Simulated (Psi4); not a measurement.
# revPBE/def2-TZVPP run of CH2S (methanethial)

Aim: the energy change on altering one bond length of CH2S (methanethial) at revPBE/def2-TZVPP, from 2 runs. 

Program for the calculation: Psi4 1.11.

2 further runs of the same task are left out: 2 set aside as unsound or not needed.

**Measured values to compare with.**

From NIST CCCBDB, for the gas: dipole moment 1.65 D.

How close the calculation comes is told below.

## (1) The molecule

The species is CH2S (4 atoms), meant as a singlet with charge 0. As SMILES, `C=S`. The coordinates come from a PBE0-D4/def2-TZVP relaxation.

Bond lengths: C1–S2 1.599 Å, C1–H3 1.090 Å, C1–H4 1.090 Å. Angles: S2–C1–H3 122.2°, S2–C1–H4 122.2°, H3–C1–H4 115.6°.

## (2) A single-point energy at revPBE/def2-TZVPP

File calc.in:

```
memory 2200 MB

molecule m {
  C     -0.18160268    -0.06338141    -0.07594809
  S      2.47249876     0.86273556     1.03388806
  H     -1.83692718    -0.33502954     1.12075877
  H     -0.45395001    -0.46432461    -2.07869874
  units bohr
  symmetry c1
  no_reorient
  no_com
}

set puream true
set e_convergence 1e-09
set d_convergence 1e-08
set scf_type pk
set dft_radial_points 99
set dft_spherical_points 590

e_tot, wfn = energy("revpbe/def2-TZVPP", return_wfn=True)
oeprop(wfn, "WIBERG_LOWDIN_INDICES", "LOWDIN_CHARGES", "QUADRUPOLE")
```

Run with:

```console
psi4 -i calc.in -o calc.out -n 1
```

calc.out:

```text
[...]
  Running in c1 symmetry.
[...]
  Nuclear repulsion =   45.028301976666789
[...]
  Multiplicity = 1
[...]
  Nalpha       = 12
  Nbeta        = 12
[...]
    Number of basis functions: 101
[...]
   @RKS iter   1:  -437.08233841699484    1.39995e-02   8.20147e-03 DIIS/ADIIS
[...]
   @RKS iter  11:  -437.40937999057127   -1.76215e-12   3.35535e-09 DIIS
[...]
    Orbital Energies [Eh]
    ---------------------
    Doubly Occupied:
       1A    -88.060268     2A     -9.962137     3A     -7.675349
       4A     -5.691989     5A     -5.688927     6A     -5.679931
       7A     -0.732069     8A     -0.545337     9A     -0.416873
      10A     -0.356885    11A     -0.296040    12A     -0.198833
[...]
  @RKS Final Energy:  -437.40937999057127
   => Energetics <=
    Nuclear Repulsion Energy =             45.0283019766667891
    One-Electron Energy =                -691.6104597749269942
    Two-Electron Energy =                 240.9103009503654107
    DFT Exchange-Correlation Energy =     -31.7375231426763982
    Empirical Dispersion Energy =           0.0000000000000000
    VV10 Nonlocal Energy =                  0.0000000000000000
    Total Energy =                       -437.4093799905712672
[...]
 Multipole Moments:
 ------------------------------------------------------------------------------------
     Multipole            Electronic (a.u.)      Nuclear  (a.u.)        Total (a.u.)
 ------------------------------------------------------------------------------------
 L = 1.  Multiply by 2.5417464519 to convert [e a0] to [Debye]
 Dipole X            :        -36.7372598           36.1794869           -0.5577729
 Dipole Y            :        -12.8187484           12.6241263           -0.1946221
 Dipole Z            :        -15.3618177           15.1285804           -0.2332373
 Magnitude           :                                                    0.6351283
 L = 2.  Multiply by 1.3450342976 to convert [e a0^2] to [Debye ang]
 Quadrupole XX       :       -116.6300728          101.5902512          -15.0398216
 Quadrupole XY       :        -35.1687207           35.0250681           -0.1436526
[...]
```

It took 22 s on 1 thread of Intel Xeon at 2.50GHz (Skylake/Cascade Lake), shared host; peak memory 0.99 GiB.

## (3) The distorted shape: energy and forces at revPBE/def2-TZVPP

File ch2s.xyz:

```xyz
4
CH2S
C     -0.074478    -0.001708     0.118814
S      1.330012     0.488372     0.706114
H     -0.950438    -0.145458     0.752084
H     -0.240220    -0.245710    -1.100000
```

File ch2s.py:

```python
import psi4

psi4.set_memory(2200000000)
psi4.set_num_threads(1)
psi4.set_output_file('ch2s.out', False)

with open('ch2s.xyz') as f:
    atoms = ''.join(f.readlines()[2:])
molecule = psi4.geometry('0 1\n' + atoms + 'symmetry c1')

psi4.set_options({
    'basis': 'def2-TZVPP',
    'puream': True,
    'e_convergence': 1e-09,
    'd_convergence': 1e-08,
    'scf_type': 'pk',
    'dft_radial_points': 99,
    'dft_spherical_points': 590,
})

e, wfn = psi4.gradient('revpbe', molecule=molecule, return_wfn=True)
psi4.oeprop(wfn, 'DIPOLE', 'WIBERG_LOWDIN_INDICES', 'LOWDIN_CHARGES', title='REVPBE')
print('gradient / Eh bohr^-1')
print(e.np.round(6))
print(f'energy = {wfn.energy():.10f} Eh')
```

Run with:

```console
python ch2s.py
```

ch2s.out:

```text
[...]
  Running in c1 symmetry.
[...]
  Nuclear repulsion =   44.433915460583826
[...]
  Multiplicity = 1
[...]
  Nalpha       = 12
  Nbeta        = 12
[...]
    Number of basis functions: 101
[...]
   @RKS iter   1:  -437.10798255217310   -4.02888e-02   7.77062e-03 DIIS/ADIIS
[...]
   @RKS iter  12:  -437.39929094621141   -1.13687e-13   2.33780e-09 DIIS
[...]
    Orbital Energies [Eh]
    ---------------------
    Doubly Occupied:
       1A    -88.062631     2A     -9.976610     3A     -7.677629
       4A     -5.694083     5A     -5.691253     6A     -5.682383
       7A     -0.729718     8A     -0.534413     9A     -0.401014
      10A     -0.355793    11A     -0.296759    12A     -0.200510
[...]
  @RKS Final Energy:  -437.39929094621141
   => Energetics <=
    Nuclear Repulsion Energy =             44.4339154605838260
    One-Electron Energy =                -690.4407674986269967
    Two-Electron Energy =                 240.2936968466185306
    DFT Exchange-Correlation Energy =     -31.6861357547868501
    Empirical Dispersion Energy =           0.0000000000000000
    VV10 Nonlocal Energy =                  0.0000000000000000
    Total Energy =                       -437.3992909462114085
[...]
  -Total Gradient:
     Atom            X                  Y                   Z
    ------   -----------------  -----------------  -----------------
       1        0.010730022111     0.012979606950     0.061520752337
       2       -0.010617671321    -0.003579235580    -0.003666691481
       3        0.005538628703     0.001620749592     0.000387174350
       4       -0.005652092793    -0.011021196560    -0.058239768190
[...]
 Multipole Moments:
 ------------------------------------------------------------------------------------
     Multipole            Electronic (a.u.)      Nuclear  (a.u.)        Total (a.u.)
 ------------------------------------------------------------------------------------
 L = 1.  Multiply by 2.5417464519 to convert [e a0] to [Debye]
 Dipole X            :          2.2313407           -2.7526365           -0.5212958
 Dipole Y            :          0.8066469           -0.9822340           -0.1755871
 Dipole Z            :          1.1063172           -1.2853623           -0.1790451
 Magnitude           :                                                    0.5784784
[...]
```

Standard output:

```text
gradient / Eh bohr^-1
[[ 0.01073   0.01298   0.061521]
 [-0.010618 -0.003579 -0.003667]
 [ 0.005539  0.001621  0.000387]
 [-0.005652 -0.011021 -0.05824 ]]
energy = -437.3992909462 Eh
```

Wall time 42 s (1 thread of Intel Xeon at 2.50GHz (Skylake/Cascade Lake), shared host); peak memory 0.99 GiB.

## (4) Outcome

At revPBE/def2-TZVPP:

| quantity | value |
| --- | --- |
| first shape: total energy | -437.40938 Eh |
| first shape: dipole moment | 1.61 D |
| first shape: HOMO energy | -5.41 eV |
| first shape: LUMO energy | -3.45 eV |
| first shape: HOMO–LUMO gap | 1.96 eV |
| distorted shape: total energy | -437.39929 Eh |
| distorted shape: dipole moment | 1.47 D |
| distorted shape: HOMO energy | -5.46 eV |
| distorted shape: LUMO energy | -3.45 eV |
| distorted shape: HOMO–LUMO gap | 2.00 eV |
| distorted shape: largest force on an atom | 3.280 eV/Å |
| energy change with the C1–H4 bond stretched from 1.090 to 1.254 Å | 0.275 eV |

What this shows: With the C1–H4 bond stretched from 1.090 to 1.254 Å the energy rises by 0.27 eV (6.3 kcal/mol). The first shape isn't relaxed at this level, so the change isn't measured from a minimum. Experiment gives 1.65 D for the dipole moment (NIST CCCBDB), so the computed value is 0.04 D (2.2 %) too low.
